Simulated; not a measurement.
**AlSiH (triplet): one geometry, many settings at distance Si1–Al2 = 3.256 Å**

Aim: run AlSiH (triplet) at one geometry under a spread of methods and options, and see what each costs and gives.

Method: the settings change from run to run; program: unnamed code, Gaussian basis.

31 further runs of the same task are left out: 2 for a mislabelled method, 23 that didn't finish, 6 set aside as unsound or not needed.

### 1 What is computed

The geometry derives from a PBE0/def2-TZVP stationary point (not a proven minimum). One bond is set to the value named and the two fragments are kept rigid.

3 atoms, charge 0, spin multiplicity 3.

Atoms are counted from 1 here; the program's logs count them from 0.

Bond lengths: Si1–H3 1.598 Å.

### 2 HF/6-31G

Input file in.yaml:

```yaml
crystal:
  periodic: [false, false, false]
  atoms:
    - {symbol: Si, position_ang: [0.000000, -0.040172, 1.581884]}
    - {symbol: Al, position_ang: [0.000000, -0.007253, -1.673949]}
    - {symbol: H, position_ang: [0.000000, 1.313512, 0.731903]}
basis:
  gaussian: {orbitals: 6-31G}
magnetization: {spin_polarized: true, initial_magnetization: 2}
hamiltonian: {xc: hf}
accuracy: high
output: {orbitals: {seedname: orbitals}}
```

Run with:

```console
> dft run in.yaml --threads 1 --pin off --events-out ev --progress --plain --max-ram 2393MiB
```

Log:

```text
Functional definition: HF
  name "HF"
  cite "Fock, Z. Phys. 61, 126 (1930) doi:10.1007/BF01340294"
  parent pbe
  exchange = exact_x
  correlation = 0
587 factors; integrals over basis functions are off by at most 4.5e-9 eV
mean field evaluation 1: about -14455.7714 eV, gradient 6.5e0 eV
mean field evaluation 2: about -14455.7733 eV, gradient 6.5e0 eV
mean field evaluation 4: about -14456.5710 eV, gradient 1.0e0 eV
mean field evaluation 8: about -14456.6563 eV, gradient 1.9e-1 eV
mean field evaluation 16: about -14456.6620 eV, gradient 2.9e-8 eV
mean field evaluation 32: about -14454.8411 eV, gradient 5.2e0 eV
mean field evaluation 64: about -14455.2049 eV, gradient 3.4e0 eV
mean field evaluation 96: about -14456.1398 eV, gradient 6.7e-1 eV
mean field evaluation 128: about -14455.5463 eV, gradient 1.1e-1 eV
mean field evaluation 160: about -14453.5082 eV, gradient 2.0e-3 eV
mean field -14456.66195076 eV, -531.2725276129 hartree, gradient 2.9e-8 eV, S^2 2.034913; 9 other end points of the search recorded, 0 dependent functions left out
reference -14456.66195076 eV, -531.2725276129 hartree; 15, 13 occupied and 13, 15 virtual orbitals, 587 factors
Total energy: -14456.66195076 eV, -531.2725276129 hartree
```

It took 2.1 s on 1 thread of Intel Xeon Platinum 8259CL at 2.50GHz, shared host.

From the report: ⟨S²⟩ of the determinant 2.035 (pure triplet: 2.00).

### 3 NEVPT4(SD)(8,5)/STO-3G

Input file in.yaml:

```yaml
crystal:
  periodic: [false, false, false]
  atoms:
    - {symbol: Si, position_ang: [0.000000, -0.040172, 1.581884]}
    - {symbol: Al, position_ang: [0.000000, -0.007253, -1.673949]}
    - {symbol: H, position_ang: [0.000000, 1.313512, 0.731903]}
basis:
  gaussian: {orbitals: STO-3G}
magnetization: {spin_polarized: false, initial_magnetization: 2}
correlation: {method: fic_nevpt4_sd, electrons: all, active_space: {window: {electrons: 8, orbitals: 5}}}
```

The command is unchanged.

Log (excerpt; [...] marks lines left out):

```text
Functional definition: HF
  name "HF"
  cite "Fock, Z. Phys. 61, 126 (1930) doi:10.1007/BF01340294"
  parent pbe
[...]
196 factors; integrals over basis functions are off by at most 6.9e-5 eV
[...]
mean field -14284.48381260 eV, -524.9450977421 hartree, gradient 6.8e-6 eV, S^2 2.000000; 15 other end points of the search recorded, 0 dependent functions left out
reference -14284.48381260 eV, -524.9450977421 hartree; 15, 13 occupied and 4, 6 virtual orbitals, 196 factors
state -14284.48381260 eV, -524.9450977421 hartree
state -14284.48381260 eV, -524.9450977421 hartree; corrected -14286.31172466 eV, -525.0122722712 hartree
Total energy: -14286.31172466 eV, -525.0122722712 hartree
```

Run time: 2.4 s. Hardware: 1 thread of Intel Xeon Platinum 8259CL at 2.50GHz, shared host.

From the report: 8 determinants; active occupations 2.00, 2.00, 2.00, 1.00, 1.00.

### 4 MP2 on ROHF/6-31G

in.yaml, as its differences from that of step 3:

```diff
@@ -7,4 +7,5 @@
 basis:
-  gaussian: {orbitals: STO-3G}
+  gaussian: {orbitals: 6-31G}
 magnetization: {spin_polarized: false, initial_magnetization: 2}
-correlation: {method: fic_nevpt4_sd, electrons: all, active_space: {window: {electrons: 8, orbitals: 5}}}
+correlation: {method: mp2, electrons: all}
+scf: {lower_state_search: off}
```

Launched as before.

Log (excerpt; [...] marks lines left out):

```text
Functional definition: HF
  name "HF"
  cite "Fock, Z. Phys. 61, 126 (1930) doi:10.1007/BF01340294"
  parent pbe
[...]
310 factors; integrals over basis functions are off by at most 2.1e-4 eV
[...]
mean field -14456.54823181 eV, -531.2683485188 hartree, gradient 1.6e-6 eV, S^2 2.000000; 0 other end points of the search recorded, 0 dependent functions left out
reference -14456.54823181 eV, -531.2683485188 hartree; 15, 13 occupied and 13, 15 virtual orbitals, 310 factors
second order -1.81428096 eV of doubles, -0.05056811 eV of singles
Total energy: -14458.41308089 eV, -531.3368804582 hartree
Checks for a lower state left out: stability, starts, cluster_reference, orbital_swaps, neighbouring_geometries, increment
```

Run time: 0.45 s. Hardware: 1 thread of Intel Xeon Platinum 8259CL at 2.50GHz, shared host.

### 5 CASSCF(4,5)/6-31G

in.yaml, as its differences from that of step 4:

```diff
@@ -9,3 +9,3 @@
 magnetization: {spin_polarized: false, initial_magnetization: 2}
-correlation: {method: mp2, electrons: all}
+correlation: {active_space: {window: {electrons: 4, orbitals: 5}}}
 scf: {lower_state_search: off}
```

Launched as before.

Log:

```text
Functional definition: HF
  name "HF"
  cite "Fock, Z. Phys. 61, 126 (1930) doi:10.1007/BF01340294"
  parent pbe
  exchange = exact_x
  correlation = 0
these checks for a lower state are left out or cut short: stability, starts, cluster_reference, orbital_swaps, neighbouring_geometries, increment
310 factors; integrals over basis functions are off by at most 2.1e-4 eV
mean field evaluation 1: about -14455.9252 eV, gradient 6.5e0 eV
mean field evaluation 2: about -14455.9260 eV, gradient 6.5e0 eV
mean field evaluation 4: about -14456.4568 eV, gradient 1.1e0 eV
mean field evaluation 8: about -14456.5403 eV, gradient 2.3e-1 eV
mean field -14456.54823181 eV, -531.2683485188 hartree, gradient 1.6e-6 eV, S^2 2.000000; 0 other end points of the search recorded, 0 dependent functions left out
reference -14456.54823181 eV, -531.2683485188 hartree; 15, 13 occupied and 13, 15 virtual orbitals, 310 factors
state -14457.04414631 eV, -531.2865730404 hartree
Total energy: -14457.04414631 eV, -531.2865730404 hartree
Checks for a lower state left out: stability, starts, cluster_reference, orbital_swaps, neighbouring_geometries, increment
```

Wall time 0.39 s (1 thread of Intel Xeon Platinum 8259CL at 2.50GHz, shared host).

From the report: 100 determinants; active occupations 1.96, 0.97, 0.96, 0.06, 0.05.

### 6 CCSDT(Q)/6-31G

Input file in.yaml:

```yaml
crystal:
  periodic: [false, false, false]
  atoms:
    - {symbol: Si, position_ang: [0.000000, -0.040172, 1.581884]}
    - {symbol: Al, position_ang: [0.000000, -0.007253, -1.673949]}
    - {symbol: H, position_ang: [0.000000, 1.313512, 0.731903]}
basis:
  gaussian: {orbitals: 6-31G}
magnetization: {spin_polarized: true, initial_magnetization: 2}
hamiltonian: {xc: {name: PBE0}}
correlation: {method: ccsdt_q, electrons: outside_noble_gas}
scf: {omitted_lower_state_checks: [cluster_reference]}
```

The command is unchanged.

Log (excerpt; [...] marks lines left out):

```text
Functional definition: PBE0
  name "PBE0"
  cite "Adamo & Barone, J. Chem. Phys. 110, 6158 (1999) doi:10.1063/1.478522"
  cite "Perdew, Burke & Ernzerhof, Phys. Rev. Lett. 77, 3865 (1996) doi:10.1103/PhysRevLett.77.3865"
  parent pbe
[...]
562 factors; integrals over basis functions are off by at most 1.8e-7 eV
[...]
mean field -14479.42891821 eV, -532.1091982349 hartree, gradient 2.5e-6 eV, S^2 2.006546; 4 other end points of the search recorded, 0 dependent functions left out
10 core orbitals not correlated: weight in the atoms' cores, before any rotation towards them, 1.000 or more for the frozen orbitals, at most 0.000 for the correlated occupied ones
reference -14456.31087150 eV, -531.2596256882 hartree; 5, 3 occupied and 13, 15 virtual orbitals, 562 factors
second order -1.85700430 eV of doubles, -0.15575301 eV of singles
cycle   1  -2.39699729 eV  change   -3.9e-1 eV  update   9.5e-2
[...]
cycle  21  -2.76632031 eV  change   -4.3e-7 eV  update   5.9e-7
perturbative correction -0.00908590 eV, -0.0003339007 hartree
Total energy: -14459.08627771 eV, -531.3616199853 hartree
Checks for a lower state left out: cluster_reference
```

Wall time 6 s (1 thread of Intel Xeon Platinum 8259CL at 2.50GHz, shared host).

From the report: ⟨S²⟩ of the determinant 2.007 (pure triplet: 2.00); correlation -2.7754 eV; T1 0.021; largest double amplitude 0.13. The orbitals are Kohn-Sham ones, so correlation energy and T1 don't compare with those on Hartree-Fock orbitals.

### 7 BCCD on ROHF/cc-pVDZ

Input file in.yaml:

```yaml
crystal:
  periodic: [false, false, false]
  atoms:
    - {symbol: Si, position_ang: [0.000000, -0.040172, 1.581884]}
    - {symbol: Al, position_ang: [0.000000, -0.007253, -1.673949]}
    - {symbol: H, position_ang: [0.000000, 1.313512, 0.731903]}
basis:
  gaussian: {orbitals: cc-pVDZ}
magnetization: {spin_polarized: false, initial_magnetization: 2}
correlation: {method: bccd, electrons: outside_noble_gas}
```

The command is unchanged.

Log (excerpt; [...] marks lines left out):

```text
Functional definition: HF
  name "HF"
  cite "Fock, Z. Phys. 61, 126 (1930) doi:10.1007/BF01340294"
  parent pbe
[...]
411 factors; integrals over basis functions are off by at most 9.3e-4 eV
[...]
mean field -14458.01599810 eV, -531.3222879349 hartree, gradient 4.0e-6 eV, S^2 2.000000; 19 other end points of the search recorded, 0 dependent functions left out
[...]
determinant -14458.01599810 eV, -531.3222879349 hartree, with singles and doubles -14462.20614676 eV, -531.4762730579 hartree
determinant -14457.03834160 eV, -531.2863597212 hartree, with singles and doubles -14461.10259304 eV, -531.4357182070 hartree
determinant -14457.03192526 eV, -531.2861239251 hartree, with singles and doubles -14461.13238071 eV, -531.4368128836 hartree
determinant -14456.89337622 eV, -531.2810323417 hartree, with singles and doubles -14461.00235991 eV, -531.4320347072 hartree
determinant -14456.18065724 eV, -531.2548404025 hartree, with singles and doubles -14460.26516509 eV, -531.4049432972 hartree
determinant -14455.47881581 eV, -531.2290482056 hartree, with singles and doubles -14459.90132210 eV, -531.3915723142 hartree
determinant -14454.73889001 eV, -531.2018564339 hartree, with singles and doubles -14459.36970779 eV, -531.3720358483 hartree
determinant -14454.65097679 eV, -531.1986256827 hartree, with singles and doubles -14459.43951385 eV, -531.3746011739 hartree
10 core orbitals not correlated: weight in the atoms' cores, before any rotation towards them, 1.000 or more for the frozen orbitals, at most 0.000 for the correlated occupied ones
reference -14458.01599810 eV, -531.3222879349 hartree; 5, 3 occupied and 26, 28 virtual orbitals, 411 factors
second order -3.10278976 eV of doubles, -0.07805112 eV of singles
cycle   1  -4.18881285 eV  change    1.3e-3 eV  update   1.5e-2
[...]
cycle  14  -4.17933843 eV  change    3.6e-6 eV  update   5.7e-6
Total energy: -14462.19533653 eV, -531.4758757893 hartree
```

Wall time 10 s (1 thread of Intel Xeon Platinum 8259CL at 2.50GHz, shared host).

From the report: correlation -4.1793 eV; largest double amplitude 0.09.

### 8 BCCD on ROHF/6-31G

in.yaml, as its differences from that of step 7:

```diff
@@ -7,4 +7,7 @@
 basis:
-  gaussian: {orbitals: cc-pVDZ}
+  gaussian: {orbitals: 6-31G}
 magnetization: {spin_polarized: false, initial_magnetization: 2}
 correlation: {method: bccd, electrons: outside_noble_gas}
+accuracy: high
+scf: {omitted_lower_state_checks: [cluster_reference]}
+output: {forces: true}
```

Launched as before.

Log (excerpt; [...] marks lines left out):

```text
Functional definition: HF
  name "HF"
  cite "Fock, Z. Phys. 61, 126 (1930) doi:10.1007/BF01340294"
  parent pbe
[...]
587 factors; integrals over basis functions are off by at most 4.5e-9 eV
[...]
mean field -14456.54830980 eV, -531.2683513848 hartree, gradient 3.0e-8 eV, S^2 2.000000; 12 other end points of the search recorded, 0 dependent functions left out
10 core orbitals not correlated: weight in the atoms' cores, before any rotation towards them, 1.000 or more for the frozen orbitals, at most 0.000 for the correlated occupied ones
reference -14456.54830980 eV, -531.2683513848 hartree; 5, 3 occupied and 13, 15 virtual orbitals, 587 factors
second order -1.62159198 eV of doubles, -0.05046178 eV of singles
cycle   1  -2.17219515 eV  change   -5.0e-1 eV  update   9.0e-2
[...]
cycle  32  -2.47566820 eV  change   2.4e-10 eV  update  5.2e-10
WARN: the results are in doubt because among natural orbitals full CI differs from the method by -0.088 eV
[...]
Total energy: -14459.02397801 eV, -531.3593305133 hartree
Atom 0 at     0.000000    -0.040172     1.581884 Å, force     0.000000    -0.301906    -0.901775 eV/Å
Atom 1 at     0.000000    -0.007253    -1.673949 Å, force     0.000000    -0.030894     1.062268 eV/Å
Atom 2 at     0.000000     1.313512     0.731903 Å, force    -0.000000     0.332800    -0.160493 eV/Å
Dipole moment:    -0.000000     0.056078    -0.884068 e Å
In doubt: among natural orbitals full CI differs from the method by -0.088 eV
Checks for a lower state left out: cluster_reference
```

Wall time 4.4 s (1 thread of Intel Xeon Platinum 8259CL at 2.50GHz, shared host).

From the report: correlation -2.4757 eV; largest double amplitude 0.11. The program marks this result as in doubt; its last lines say why.

### 9 NEVPT2(2,5)/cc-pVDZ

Input file in.yaml:

```yaml
crystal:
  periodic: [false, false, false]
  atoms:
    - {symbol: Si, position_ang: [0.000000, -0.040172, 1.581884]}
    - {symbol: Al, position_ang: [0.000000, -0.007253, -1.673949]}
    - {symbol: H, position_ang: [0.000000, 1.313512, 0.731903]}
basis:
  gaussian: {orbitals: cc-pVDZ}
magnetization: {spin_polarized: false, initial_magnetization: 2}
correlation: {method: sc_nevpt2, electrons: outside_noble_gas, active_space: {window: {electrons: 2, orbitals: 5}, states: [{multiplicity: 3, weights: [0.5, 0.5, 1, 0.5]}]}}
output: {forces: true}
```

Launched as before.

Log (excerpt; [...] marks lines left out):

```text
Functional definition: HF
  name "HF"
  cite "Fock, Z. Phys. 61, 126 (1930) doi:10.1007/BF01340294"
  parent pbe
[...]
780 factors; integrals over basis functions are off by at most 1.7e-7 eV
[...]
mean field -14458.01602633 eV, -531.3222889724 hartree, gradient 2.9e-6 eV, S^2 2.000000; 14 other end points of the search recorded, 0 dependent functions left out
reference -14458.01602633 eV, -531.3222889724 hartree; 15, 13 occupied and 26, 28 virtual orbitals, 780 factors
state -14458.07219172 eV, -531.3243530125 hartree
state -14457.03814023 eV, -531.2863523210 hartree
state -14457.01969878 eV, -531.2856746104 hartree
state -14457.00474734 eV, -531.2851251548 hartree
state -14458.07219172 eV, -531.3243530125 hartree; corrected -14461.31976772 eV, -531.4436992291 hartree
state -14457.03814023 eV, -531.2863523210 hartree; corrected -14460.09994328 eV, -531.3988715077 hartree
state -14457.01969878 eV, -531.2856746104 hartree; corrected -14460.09003288 eV, -531.3985073073 hartree
state -14457.00474734 eV, -531.2851251548 hartree; corrected -14460.09432399 eV, -531.3986650028 hartree
[...]
Total energy: -14460.33882015 eV, -531.4076500708 hartree
Atom 0 at     0.000000    -0.040172     1.581884 Å, force    -0.000000     0.586071    -0.577607 eV/Å
Atom 1 at     0.000000    -0.007253    -1.673949 Å, force     0.000000    -0.028223     0.163427 eV/Å
Atom 2 at     0.000000     1.313512     0.731903 Å, force    -0.000000    -0.557848     0.414180 eV/Å
Dipole moment:    -0.000000     0.037411    -0.012925 e Å
```

Run time: 8.5 s. Hardware: 1 thread of Intel Xeon Platinum 8259CL at 2.50GHz, shared host.

From the report: 12 determinants; active occupations (of the averaged states) 0.58, 0.57, 0.41, 0.39, 0.03.

### 10 BCCD(T)/6-31G

Input file in.yaml:

```yaml
crystal:
  periodic: [false, false, false]
  atoms:
    - {symbol: Si, position_ang: [0.000000, -0.040172, 1.581884]}
    - {symbol: Al, position_ang: [0.000000, -0.007253, -1.673949]}
    - {symbol: H, position_ang: [0.000000, 1.313512, 0.731903]}
basis:
  gaussian: {orbitals: 6-31G}
magnetization: {spin_polarized: true, initial_magnetization: 2}
hamiltonian: {xc: {name: r2SCAN}, pseudopotentials: {relativity: none}}
correlation: {method: bccd_t, electrons: outside_noble_gas}
```

Same command.

Log (excerpt; [...] marks lines left out):

```text
Functional definition: r2SCAN
  name "r2SCAN"
  cite "Furness, Kaplan, Ning, Perdew & Sun, J. Phys. Chem. Lett. 11, 8208 (2020) doi:10.1021/acs.jpclett.0c02405"
  cite "Furness, Kaplan, Ning, Perdew & Sun, J. Phys. Chem. Lett. 11, 9248 (2020) doi:10.1021/acs.jpclett.0c03077"
  parent r2scan
[...]
310 factors; integrals over basis functions are off by at most 2.1e-4 eV
[...]
mean field -14484.30586007 eV, -532.2884225423 hartree, gradient 1.9e-6 eV, S^2 2.008588; 7 other end points of the search recorded, 0 dependent functions left out
10 core orbitals not correlated: weight in the atoms' cores, before any rotation towards them, 1.000 or more for the frozen orbitals, at most 0.000 for the correlated occupied ones
reference -14456.22164201 eV, -531.2563465649 hartree; 5, 3 occupied and 13, 15 virtual orbitals, 310 factors
second order -1.90907677 eV of doubles, -0.19674202 eV of singles
cycle   1  -2.48022551 eV  change   -3.8e-1 eV  update   9.3e-2
[...]
cycle  15  -2.74505747 eV  change   -6.0e-6 eV  update   6.3e-6
perturbative correction -0.07677742 eV, -0.0028215181 hartree
Total energy: -14459.04347690 eV, -531.3600470844 hartree
```

It took 9.5 s on 1 thread of Intel Xeon Platinum 8259CL at 2.50GHz, shared host.

From the report: ⟨S²⟩ of the determinant 2.009 (pure triplet: 2.00); correlation -2.8218 eV; largest double amplitude 0.11.

### 11 The runs in one table

Where basis and cores are those of an earlier FCI/6-31G run (-14459.1443 eV), and the state is the same kind, the miss against it is given. † marks a result that the program doubts.

```csv
level,correlated,functions,energy (eV),from FCI (meV),time
HF/6-31G,,28,-14456.6620,2482.4,2.1 s
"NEVPT4(SD)(8,5)/STO-3G",all,19,-14286.3117,,2.4 s
MP2 on ROHF/6-31G,all,28,-14458.4131,,0.45 s
"CASSCF(4,5)/6-31G",,28,-14457.0441,2100.2,0.39 s
CCSDT(Q)/6-31G (on PBE0 orbitals),outside noble gas,28,-14459.0863,58.1,6 s
BCCD on ROHF/cc-pVDZ,outside noble gas,41,-14462.1953,,10 s
BCCD on ROHF/6-31G †,outside noble gas,28,-14459.0240,120.4,4.4 s
"NEVPT2(2,5)/cc-pVDZ (mean of several states)",outside noble gas,41,-14460.3388,,8.5 s
BCCD(T)/6-31G (on r2SCAN orbitals),outside noble gas,28,-14459.0435,,9.5 s
```

### 12 What came out

| quantity | value |
| --- | --- |
| runs | 9 |
| quickest | CASSCF(4,5)/6-31G, 0.39 s |
| slowest | BCCD on ROHF/cc-pVDZ, 10 s |

**Reading.** Total energies in different bases, with other cores or another treatment of relativity can't be set against each other. BCCD on ROHF/cc-pVDZ took 26 times as long as CASSCF(4,5)/6-31G; the jobs differ in more than the method. Among the correlated runs with a miss given, it spans +58 to +120 meV. Hartree-Fock, CASSCF and CASCI lack dynamic correlation by design. Cores frozen from Kohn-Sham orbitals shift the total energy.
